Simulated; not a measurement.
# SiN (doublet): PBE0, B3LYP, r2SCANh over a scan of the distance Si1–N2, 6-31G, part 2 of 3

Gaussian basis; 6-31G, all electrons in the functionals. The steps go on from the part before.

**12. PBE0, 5.367 Å**

in.yaml reads:

```yaml
crystal:
  periodic: [false, false, false]
  atoms:
    - {symbol: Si, position_ang: [0.000000, 0.000000, 0.000000]}
    - {symbol: N, position_ang: [0.000000, 0.000000, 5.367000]}
basis:
  gaussian: {orbitals: 6-31G}
magnetization: {spin_polarized: true, initial_magnetization: 1}
hamiltonian: {xc: {name: PBE0}}
output: {forces: true, orbitals: {seedname: orbitals}}
```

On the command line:

```sh
> dft run in.yaml --threads 1 --pin off --events-out ev --progress --plain --max-ram 2393MiB
```

The program printed, shortened:

```text
Functional definition: PBE0
  name "PBE0"
  cite "Adamo & Barone, J. Chem. Phys. 110, 6158 (1999) doi:10.1063/1.478522"
  cite "Perdew, Burke & Ernzerhof, Phys. Rev. Lett. 77, 3865 (1996) doi:10.1103/PhysRevLett.77.3865"
  parent pbe
[...]
272 factors; integrals over basis functions are off by at most 1.4e-4 eV
[...]
mean field -9353.96386358 eV, -343.7518316423 hartree, gradient 2.5e-10 eV, S^2 2.750926; 1 other end points of the search recorded, 0 dependent functions left out
[...]
reference -9353.96388650 eV, -343.7518324844 hartree; 11, 10 occupied and 11, 12 virtual orbitals, 272 factors
Total energy: -9353.96388650 eV, -343.7518324844 hartree
Atom 0 at     0.000000     0.000000     0.000000 Å, force     0.000000    -0.000000     0.006741 eV/Å
Atom 1 at     0.000000     0.000000     5.367000 Å, force    -0.000000     0.000000    -0.006741 eV/Å
Dipole moment:    -0.000000    -0.000000    -0.003314 e Å
```

Run time: 1.4 s. Hardware: 1 thread of Arm Neoverse V2, shared host.

From the report: ⟨S²⟩ of the determinant 2.751 (pure doublet: 0.75). The determinant is far from a pure spin state, so its energy mixes those of several spin states (harmless only where they are near-degenerate, as at dissociation).

From 1.564 Å: +3.093 eV.

**13. B3LYP, 1.222 Å**

in.yaml reads:

```yaml
crystal:
  periodic: [false, false, false]
  atoms:
    - {symbol: Si, position_ang: [0.000000, 0.000000, 0.000000]}
    - {symbol: N, position_ang: [0.000000, 0.000000, 1.222000]}
basis:
  gaussian: {orbitals: 6-31G}
magnetization: {spin_polarized: true, initial_magnetization: 1}
hamiltonian: {xc: {name: B3LYP}}
```

The command is unchanged.

The program printed, shortened:

```text
Functional definition: B3LYP
  name "B3LYP"
  cite "Stephens, Devlin, Chabalowski & Frisch, J. Phys. Chem. 98, 11623 (1994) doi:10.1021/j100096a001"
  cite "Becke, Phys. Rev. A 38, 3098 (1988) doi:10.1103/PhysRevA.38.3098"
  cite "Lee, Yang & Parr, Phys. Rev. B 37, 785 (1988) doi:10.1103/PhysRevB.37.785"
  cite "Vosko, Wilk & Nusair, Can. J. Phys. 58, 1200 (1980) doi:10.1139/p80-159"
[...]
277 factors; integrals over basis functions are off by at most 5.5e-5 eV
[...]
mean field -9355.73926771 eV, -343.8170765406 hartree, gradient 2.2e-5 eV, S^2 0.755880; 0 other end points of the search recorded, 0 dependent functions left out
reference -9355.73942670 eV, -343.8170823833 hartree; 11, 10 occupied and 11, 12 virtual orbitals, 277 factors
Total energy: -9355.73942670 eV, -343.8170823833 hartree
```

Wall time 0.39 s (1 thread of Arm Neoverse V2, shared host).

From the report: ⟨S²⟩ of the determinant 0.756 (pure doublet: 0.75).

**14. B3LYP, 1.375 Å**

Changes to in.yaml since step 13:

```diff
@@ -4,3 +4,3 @@
     - {symbol: Si, position_ang: [0.000000, 0.000000, 0.000000]}
-    - {symbol: N, position_ang: [0.000000, 0.000000, 1.222000]}
+    - {symbol: N, position_ang: [0.000000, 0.000000, 1.375000]}
 basis:
```

Same command.

The program printed, shortened:

```text
Functional definition: B3LYP
  name "B3LYP"
  cite "Stephens, Devlin, Chabalowski & Frisch, J. Phys. Chem. 98, 11623 (1994) doi:10.1021/j100096a001"
  cite "Becke, Phys. Rev. A 38, 3098 (1988) doi:10.1103/PhysRevA.38.3098"
  cite "Lee, Yang & Parr, Phys. Rev. B 37, 785 (1988) doi:10.1103/PhysRevB.37.785"
  cite "Vosko, Wilk & Nusair, Can. J. Phys. 58, 1200 (1980) doi:10.1139/p80-159"
[...]
275 factors; integrals over basis functions are off by at most 7.8e-5 eV
[...]
mean field -9360.82662434 eV, -344.0040334485 hartree, gradient 4.0e-5 eV, S^2 0.759087; 1 other end points of the search recorded, 0 dependent functions left out
reference -9360.82678762 eV, -344.0040394487 hartree; 11, 10 occupied and 11, 12 virtual orbitals, 275 factors
Total energy: -9360.82678762 eV, -344.0040394487 hartree
```

Wall time 0.48 s (1 thread of Arm Neoverse V2, shared host).

From the report: ⟨S²⟩ of the determinant 0.759 (pure doublet: 0.75).

**15. B3LYP, 1.564 Å**

Changes to in.yaml since step 14:

```diff
@@ -4,3 +4,3 @@
     - {symbol: Si, position_ang: [0.000000, 0.000000, 0.000000]}
-    - {symbol: N, position_ang: [0.000000, 0.000000, 1.375000]}
+    - {symbol: N, position_ang: [0.000000, 0.000000, 1.563809]}
 basis:
```

Launched as before.

The program printed, shortened:

```text
Functional definition: B3LYP
  name "B3LYP"
  cite "Stephens, Devlin, Chabalowski & Frisch, J. Phys. Chem. 98, 11623 (1994) doi:10.1021/j100096a001"
  cite "Becke, Phys. Rev. A 38, 3098 (1988) doi:10.1103/PhysRevA.38.3098"
  cite "Lee, Yang & Parr, Phys. Rev. B 37, 785 (1988) doi:10.1103/PhysRevB.37.785"
  cite "Vosko, Wilk & Nusair, Can. J. Phys. 58, 1200 (1980) doi:10.1139/p80-159"
[...]
273 factors; integrals over basis functions are off by at most 1.0e-4 eV
[...]
mean field -9362.77550809 eV, -344.0756536050 hartree, gradient 1.9e-5 eV, S^2 0.771325; 1 other end points of the search recorded, 0 dependent functions left out
reference -9362.77567117 eV, -344.0756595982 hartree; 11, 10 occupied and 11, 12 virtual orbitals, 273 factors
Total energy: -9362.77567117 eV, -344.0756595982 hartree
```

Wall time 0.54 s (1 thread of Arm Neoverse V2, shared host).

From the report: ⟨S²⟩ of the determinant 0.771 (pure doublet: 0.75).

**16. B3LYP, 1.712 Å**

Changes to in.yaml since step 15:

```diff
@@ -4,3 +4,3 @@
     - {symbol: Si, position_ang: [0.000000, 0.000000, 0.000000]}
-    - {symbol: N, position_ang: [0.000000, 0.000000, 1.563809]}
+    - {symbol: N, position_ang: [0.000000, 0.000000, 1.712000]}
 basis:
```

Same command.

The program printed, shortened:

```text
Functional definition: B3LYP
  name "B3LYP"
  cite "Stephens, Devlin, Chabalowski & Frisch, J. Phys. Chem. 98, 11623 (1994) doi:10.1021/j100096a001"
  cite "Becke, Phys. Rev. A 38, 3098 (1988) doi:10.1103/PhysRevA.38.3098"
  cite "Lee, Yang & Parr, Phys. Rev. B 37, 785 (1988) doi:10.1103/PhysRevB.37.785"
  cite "Vosko, Wilk & Nusair, Can. J. Phys. 58, 1200 (1980) doi:10.1139/p80-159"
[...]
272 factors; integrals over basis functions are off by at most 1.1e-4 eV
[...]
mean field -9362.77828089 eV, -344.0757555035 hartree, gradient 2.9e-6 eV, S^2 0.802876; 6 other end points of the search recorded, 0 dependent functions left out
reference -9362.77843953 eV, -344.0757613334 hartree; 11, 10 occupied and 11, 12 virtual orbitals, 272 factors
Total energy: -9362.77843953 eV, -344.0757613334 hartree
```

Run time: 1.4 s. Hardware: 1 thread of Arm Neoverse V2, shared host.

From the report: ⟨S²⟩ of the determinant 0.803 (pure doublet: 0.75).

From 1.564 Å: -0.003 eV.

**17. B3LYP, 1.889 Å**

Changes to in.yaml since step 16:

```diff
@@ -4,3 +4,3 @@
     - {symbol: Si, position_ang: [0.000000, 0.000000, 0.000000]}
-    - {symbol: N, position_ang: [0.000000, 0.000000, 1.712000]}
+    - {symbol: N, position_ang: [0.000000, 0.000000, 1.889000]}
 basis:
```

The command is unchanged.

The program printed, shortened:

```text
Functional definition: B3LYP
  name "B3LYP"
  cite "Stephens, Devlin, Chabalowski & Frisch, J. Phys. Chem. 98, 11623 (1994) doi:10.1021/j100096a001"
  cite "Becke, Phys. Rev. A 38, 3098 (1988) doi:10.1103/PhysRevA.38.3098"
  cite "Lee, Yang & Parr, Phys. Rev. B 37, 785 (1988) doi:10.1103/PhysRevB.37.785"
  cite "Vosko, Wilk & Nusair, Can. J. Phys. 58, 1200 (1980) doi:10.1139/p80-159"
[...]
272 factors; integrals over basis functions are off by at most 1.2e-4 eV
[...]
mean field -9362.42602189 eV, -344.0628102240 hartree, gradient 9.3e-6 eV, S^2 0.879754; 8 other end points of the search recorded, 0 dependent functions left out
reference -9362.42618187 eV, -344.0628161035 hartree; 11, 10 occupied and 11, 12 virtual orbitals, 272 factors
Total energy: -9362.42618187 eV, -344.0628161035 hartree
```

Wall time 2.1 s (1 thread of Arm Neoverse V2, shared host).

From the report: ⟨S²⟩ of the determinant 0.880 (pure doublet: 0.75).

From 1.564 Å: +0.349 eV.

**18. B3LYP, 2.174 Å**

Changes to in.yaml since step 17:

```diff
@@ -4,3 +4,3 @@
     - {symbol: Si, position_ang: [0.000000, 0.000000, 0.000000]}
-    - {symbol: N, position_ang: [0.000000, 0.000000, 1.889000]}
+    - {symbol: N, position_ang: [0.000000, 0.000000, 2.174000]}
 basis:
```

Launched as before.

The program printed, shortened:

```text
Functional definition: B3LYP
  name "B3LYP"
  cite "Stephens, Devlin, Chabalowski & Frisch, J. Phys. Chem. 98, 11623 (1994) doi:10.1021/j100096a001"
  cite "Becke, Phys. Rev. A 38, 3098 (1988) doi:10.1103/PhysRevA.38.3098"
  cite "Lee, Yang & Parr, Phys. Rev. B 37, 785 (1988) doi:10.1103/PhysRevB.37.785"
  cite "Vosko, Wilk & Nusair, Can. J. Phys. 58, 1200 (1980) doi:10.1139/p80-159"
[...]
272 factors; integrals over basis functions are off by at most 1.6e-4 eV
[...]
mean field -9361.47394067 eV, -344.0278218846 hartree, gradient 1.4e-5 eV, S^2 1.384385; 5 other end points of the search recorded, 0 dependent functions left out
reference -9361.47410314 eV, -344.0278278554 hartree; 11, 10 occupied and 11, 12 virtual orbitals, 272 factors
Total energy: -9361.47410314 eV, -344.0278278554 hartree
```

It took 1.3 s on 1 thread of Arm Neoverse V2, shared host.

From the report: ⟨S²⟩ of the determinant 1.384 (pure doublet: 0.75). The determinant is far from a pure spin state, so its energy mixes those of several spin states (harmless only where they are near-degenerate, as at dissociation).

From 1.564 Å: +1.302 eV.

**19. B3LYP, 2.443 Å**

Changes to in.yaml since step 18:

```diff
@@ -4,3 +4,3 @@
     - {symbol: Si, position_ang: [0.000000, 0.000000, 0.000000]}
-    - {symbol: N, position_ang: [0.000000, 0.000000, 2.174000]}
+    - {symbol: N, position_ang: [0.000000, 0.000000, 2.443000]}
 basis:
```

The command is unchanged.

The program printed, shortened:

```text
Functional definition: B3LYP
  name "B3LYP"
  cite "Stephens, Devlin, Chabalowski & Frisch, J. Phys. Chem. 98, 11623 (1994) doi:10.1021/j100096a001"
  cite "Becke, Phys. Rev. A 38, 3098 (1988) doi:10.1103/PhysRevA.38.3098"
  cite "Lee, Yang & Parr, Phys. Rev. B 37, 785 (1988) doi:10.1103/PhysRevB.37.785"
  cite "Vosko, Wilk & Nusair, Can. J. Phys. 58, 1200 (1980) doi:10.1139/p80-159"
[...]
272 factors; integrals over basis functions are off by at most 1.7e-4 eV
[...]
mean field -9360.70128867 eV, -343.9994274474 hartree, gradient 1.6e-5 eV, S^2 1.734524; 5 other end points of the search recorded, 0 dependent functions left out
reference -9360.70145391 eV, -343.9994335197 hartree; 11, 10 occupied and 11, 12 virtual orbitals, 272 factors
Total energy: -9360.70145391 eV, -343.9994335197 hartree
```

It took 1.2 s on 1 thread of Arm Neoverse V2, shared host.

From the report: ⟨S²⟩ of the determinant 1.735 (pure doublet: 0.75). The determinant is far from a pure spin state, so its energy mixes those of several spin states (harmless only where they are near-degenerate, as at dissociation).

From 1.564 Å: +2.074 eV.

**20. B3LYP, 2.842 Å**

Changes to in.yaml since step 19:

```diff
@@ -4,3 +4,3 @@
     - {symbol: Si, position_ang: [0.000000, 0.000000, 0.000000]}
-    - {symbol: N, position_ang: [0.000000, 0.000000, 2.443000]}
+    - {symbol: N, position_ang: [0.000000, 0.000000, 2.842000]}
 basis:
```

Launched as before.

The program printed, shortened:

```text
Functional definition: B3LYP
  name "B3LYP"
  cite "Stephens, Devlin, Chabalowski & Frisch, J. Phys. Chem. 98, 11623 (1994) doi:10.1021/j100096a001"
  cite "Becke, Phys. Rev. A 38, 3098 (1988) doi:10.1103/PhysRevA.38.3098"
  cite "Lee, Yang & Parr, Phys. Rev. B 37, 785 (1988) doi:10.1103/PhysRevB.37.785"
  cite "Vosko, Wilk & Nusair, Can. J. Phys. 58, 1200 (1980) doi:10.1139/p80-159"
[...]
272 factors; integrals over basis functions are off by at most 2.0e-4 eV
[...]
mean field -9360.00748444 eV, -343.9739306124 hartree, gradient 1.9e-6 eV, S^2 2.224219; 7 other end points of the search recorded, 0 dependent functions left out
reference -9360.00765665 eV, -343.9739369410 hartree; 11, 10 occupied and 11, 12 virtual orbitals, 272 factors
Total energy: -9360.00765665 eV, -343.9739369410 hartree
```

Wall time 1.4 s (1 thread of Arm Neoverse V2, shared host).

From the report: ⟨S²⟩ of the determinant 2.224 (pure doublet: 0.75). The determinant is far from a pure spin state, so its energy mixes those of several spin states (harmless only where they are near-degenerate, as at dissociation).

From 1.564 Å: +2.768 eV.

**21. B3LYP, 3.370 Å**

Changes to in.yaml since step 20:

```diff
@@ -4,3 +4,3 @@
     - {symbol: Si, position_ang: [0.000000, 0.000000, 0.000000]}
-    - {symbol: N, position_ang: [0.000000, 0.000000, 2.842000]}
+    - {symbol: N, position_ang: [0.000000, 0.000000, 3.370000]}
 basis:
```

Same command.

The program printed, shortened:

```text
Functional definition: B3LYP
  name "B3LYP"
  cite "Stephens, Devlin, Chabalowski & Frisch, J. Phys. Chem. 98, 11623 (1994) doi:10.1021/j100096a001"
  cite "Becke, Phys. Rev. A 38, 3098 (1988) doi:10.1103/PhysRevA.38.3098"
  cite "Lee, Yang & Parr, Phys. Rev. B 37, 785 (1988) doi:10.1103/PhysRevB.37.785"
  cite "Vosko, Wilk & Nusair, Can. J. Phys. 58, 1200 (1980) doi:10.1139/p80-159"
[...]
272 factors; integrals over basis functions are off by at most 1.7e-4 eV
[...]
mean field -9359.63081249 eV, -343.9600881734 hartree, gradient 1.4e-6 eV, S^2 2.561713; 7 other end points of the search recorded, 0 dependent functions left out
reference -9359.63099104 eV, -343.9600947349 hartree; 11, 10 occupied and 11, 12 virtual orbitals, 272 factors
Total energy: -9359.63099104 eV, -343.9600947349 hartree
```

It took 1.5 s on 1 thread of Arm Neoverse V2, shared host.

From the report: ⟨S²⟩ of the determinant 2.562 (pure doublet: 0.75). The determinant is far from a pure spin state, so its energy mixes those of several spin states (harmless only where they are near-degenerate, as at dissociation).

From 1.564 Å: +3.145 eV.

**22. B3LYP, 4.295 Å**

Changes to in.yaml since step 21:

```diff
@@ -4,3 +4,3 @@
     - {symbol: Si, position_ang: [0.000000, 0.000000, 0.000000]}
-    - {symbol: N, position_ang: [0.000000, 0.000000, 3.370000]}
+    - {symbol: N, position_ang: [0.000000, 0.000000, 4.295000]}
 basis:
```

Launched as before.

The program printed, shortened:

```text
Functional definition: B3LYP
  name "B3LYP"
  cite "Stephens, Devlin, Chabalowski & Frisch, J. Phys. Chem. 98, 11623 (1994) doi:10.1021/j100096a001"
  cite "Becke, Phys. Rev. A 38, 3098 (1988) doi:10.1103/PhysRevA.38.3098"
  cite "Lee, Yang & Parr, Phys. Rev. B 37, 785 (1988) doi:10.1103/PhysRevB.37.785"
  cite "Vosko, Wilk & Nusair, Can. J. Phys. 58, 1200 (1980) doi:10.1139/p80-159"
[...]
272 factors; integrals over basis functions are off by at most 3.2e-4 eV
[...]
mean field -9359.44200085 eV, -343.9531494737 hartree, gradient 5.1e-6 eV, S^2 2.724947; 6 other end points of the search recorded, 0 dependent functions left out
reference -9359.44219678 eV, -343.9531566740 hartree; 11, 10 occupied and 11, 12 virtual orbitals, 272 factors
Total energy: -9359.44219678 eV, -343.9531566740 hartree
```

Wall time 1.6 s (1 thread of Arm Neoverse V2, shared host).

From the report: ⟨S²⟩ of the determinant 2.725 (pure doublet: 0.75). The determinant is far from a pure spin state, so its energy mixes those of several spin states (harmless only where they are near-degenerate, as at dissociation).

From 1.564 Å: +3.333 eV.

**23. B3LYP, 5.367 Å**

Changes to in.yaml since step 22:

```diff
@@ -4,3 +4,3 @@
     - {symbol: Si, position_ang: [0.000000, 0.000000, 0.000000]}
-    - {symbol: N, position_ang: [0.000000, 0.000000, 4.295000]}
+    - {symbol: N, position_ang: [0.000000, 0.000000, 5.367000]}
 basis:
```

Same command.

The program printed, shortened:

```text
Functional definition: B3LYP
  name "B3LYP"
  cite "Stephens, Devlin, Chabalowski & Frisch, J. Phys. Chem. 98, 11623 (1994) doi:10.1021/j100096a001"
  cite "Becke, Phys. Rev. A 38, 3098 (1988) doi:10.1103/PhysRevA.38.3098"
  cite "Lee, Yang & Parr, Phys. Rev. B 37, 785 (1988) doi:10.1103/PhysRevB.37.785"
  cite "Vosko, Wilk & Nusair, Can. J. Phys. 58, 1200 (1980) doi:10.1139/p80-159"
[...]
272 factors; integrals over basis functions are off by at most 1.4e-4 eV
[...]
mean field -9359.40678720 eV, -343.9518553957 hartree, gradient 2.6e-6 eV, S^2 2.750622; 5 other end points of the search recorded, 0 dependent functions left out
reference -9359.40699028 eV, -343.9518628588 hartree; 11, 10 occupied and 11, 12 virtual orbitals, 272 factors
Total energy: -9359.40699028 eV, -343.9518628588 hartree
```

Wall time 1.5 s (1 thread of Arm Neoverse V2, shared host).

From the report: ⟨S²⟩ of the determinant 2.751 (pure doublet: 0.75). The determinant is far from a pure spin state, so its energy mixes those of several spin states (harmless only where they are near-degenerate, as at dissociation).

From 1.564 Å: +3.369 eV.

**24. r2SCANh, 1.222 Å**

in.yaml reads:

```yaml
crystal:
  periodic: [false, false, false]
  atoms:
    - {symbol: Si, position_ang: [0.000000, 0.000000, 0.000000]}
    - {symbol: N, position_ang: [0.000000, 0.000000, 1.222000]}
basis:
  gaussian: {orbitals: 6-31G}
magnetization: {spin_polarized: true, initial_magnetization: 1}
hamiltonian: {xc: {name: r2SCANh}}
```

Launched as before.

The program printed, shortened:

```text
Functional definition: r2SCANh
  name "r2SCANh"
  cite "Bursch, Neugebauer, Ehlert & Grimme, J. Chem. Phys. 156, 134105 (2022) doi:10.1063/5.0086040"
  cite "Furness, Kaplan, Ning, Perdew & Sun, J. Phys. Chem. Lett. 11, 8208 (2020) doi:10.1021/acs.jpclett.0c02405"
  cite "Furness, Kaplan, Ning, Perdew & Sun, J. Phys. Chem. Lett. 11, 9248 (2020) doi:10.1021/acs.jpclett.0c03077"
  parent r2scan
[...]
277 factors; integrals over basis functions are off by at most 5.5e-5 eV
[...]
mean field -9353.48250411 eV, -343.7341420079 hartree, gradient 2.7e-5 eV, S^2 0.758671; 0 other end points of the search recorded, 0 dependent functions left out
reference -9353.48251171 eV, -343.7341422872 hartree; 11, 10 occupied and 11, 12 virtual orbitals, 277 factors
Total energy: -9353.48251171 eV, -343.7341422872 hartree
```

Wall time 0.93 s (1 thread of Arm Neoverse V2, shared host).

From the report: ⟨S²⟩ of the determinant 0.759 (pure doublet: 0.75).

**25. r2SCANh, 1.375 Å**

Changes to in.yaml since step 24:

```diff
@@ -4,3 +4,3 @@
     - {symbol: Si, position_ang: [0.000000, 0.000000, 0.000000]}
-    - {symbol: N, position_ang: [0.000000, 0.000000, 1.222000]}
+    - {symbol: N, position_ang: [0.000000, 0.000000, 1.375000]}
 basis:
```

Launched as before.

The program printed, shortened:

```text
Functional definition: r2SCANh
  name "r2SCANh"
  cite "Bursch, Neugebauer, Ehlert & Grimme, J. Chem. Phys. 156, 134105 (2022) doi:10.1063/5.0086040"
  cite "Furness, Kaplan, Ning, Perdew & Sun, J. Phys. Chem. Lett. 11, 8208 (2020) doi:10.1021/acs.jpclett.0c02405"
  cite "Furness, Kaplan, Ning, Perdew & Sun, J. Phys. Chem. Lett. 11, 9248 (2020) doi:10.1021/acs.jpclett.0c03077"
  parent r2scan
[...]
275 factors; integrals over basis functions are off by at most 7.8e-5 eV
[...]
mean field -9358.57696430 eV, -343.9213599666 hartree, gradient 4.6e-5 eV, S^2 0.763914; 1 other end points of the search recorded, 0 dependent functions left out
reference -9358.57697197 eV, -343.9213602488 hartree; 11, 10 occupied and 11, 12 virtual orbitals, 275 factors
Total energy: -9358.57697197 eV, -343.9213602488 hartree
```

Wall time 1.1 s (1 thread of Arm Neoverse V2, shared host).

From the report: ⟨S²⟩ of the determinant 0.764 (pure doublet: 0.75).

**26. r2SCANh, 1.564 Å**

Changes to in.yaml since step 25:

```diff
@@ -4,3 +4,3 @@
     - {symbol: Si, position_ang: [0.000000, 0.000000, 0.000000]}
-    - {symbol: N, position_ang: [0.000000, 0.000000, 1.375000]}
+    - {symbol: N, position_ang: [0.000000, 0.000000, 1.563809]}
 basis:
```

The command is unchanged.

The program printed, shortened:

```text
Functional definition: r2SCANh
  name "r2SCANh"
  cite "Bursch, Neugebauer, Ehlert & Grimme, J. Chem. Phys. 156, 134105 (2022) doi:10.1063/5.0086040"
  cite "Furness, Kaplan, Ning, Perdew & Sun, J. Phys. Chem. Lett. 11, 8208 (2020) doi:10.1021/acs.jpclett.0c02405"
  cite "Furness, Kaplan, Ning, Perdew & Sun, J. Phys. Chem. Lett. 11, 9248 (2020) doi:10.1021/acs.jpclett.0c03077"
  parent r2scan
[...]
273 factors; integrals over basis functions are off by at most 1.0e-4 eV
[...]
mean field -9360.50753242 eV, -343.9923070366 hartree, gradient 5.6e-6 eV, S^2 0.787156; 1 other end points of the search recorded, 0 dependent functions left out
reference -9360.50754009 eV, -343.9923073183 hartree; 11, 10 occupied and 11, 12 virtual orbitals, 273 factors
Total energy: -9360.50754009 eV, -343.9923073183 hartree
```

It took 1.2 s on 1 thread of Arm Neoverse V2, shared host.

From the report: ⟨S²⟩ of the determinant 0.787 (pure doublet: 0.75).

**27. r2SCANh, 1.712 Å**

Changes to in.yaml since step 26:

```diff
@@ -4,3 +4,3 @@
     - {symbol: Si, position_ang: [0.000000, 0.000000, 0.000000]}
-    - {symbol: N, position_ang: [0.000000, 0.000000, 1.563809]}
+    - {symbol: N, position_ang: [0.000000, 0.000000, 1.712000]}
 basis:
```

Launched as before.

The program printed, shortened:

```text
Functional definition: r2SCANh
  name "r2SCANh"
  cite "Bursch, Neugebauer, Ehlert & Grimme, J. Chem. Phys. 156, 134105 (2022) doi:10.1063/5.0086040"
  cite "Furness, Kaplan, Ning, Perdew & Sun, J. Phys. Chem. Lett. 11, 8208 (2020) doi:10.1021/acs.jpclett.0c02405"
  cite "Furness, Kaplan, Ning, Perdew & Sun, J. Phys. Chem. Lett. 11, 9248 (2020) doi:10.1021/acs.jpclett.0c03077"
  parent r2scan
[...]
272 factors; integrals over basis functions are off by at most 1.1e-4 eV
[...]
mean field -9360.48839331 eV, -343.9916036873 hartree, gradient 5.9e-6 eV, S^2 0.884517; 3 other end points of the search recorded, 0 dependent functions left out
reference -9360.48840097 eV, -343.9916039686 hartree; 11, 10 occupied and 11, 12 virtual orbitals, 272 factors
Total energy: -9360.48840097 eV, -343.9916039686 hartree
```

Wall time 2.3 s (1 thread of Arm Neoverse V2, shared host).

From the report: ⟨S²⟩ of the determinant 0.885 (pure doublet: 0.75).

From 1.564 Å: +0.019 eV.

(Continued in part 3 of 3.)
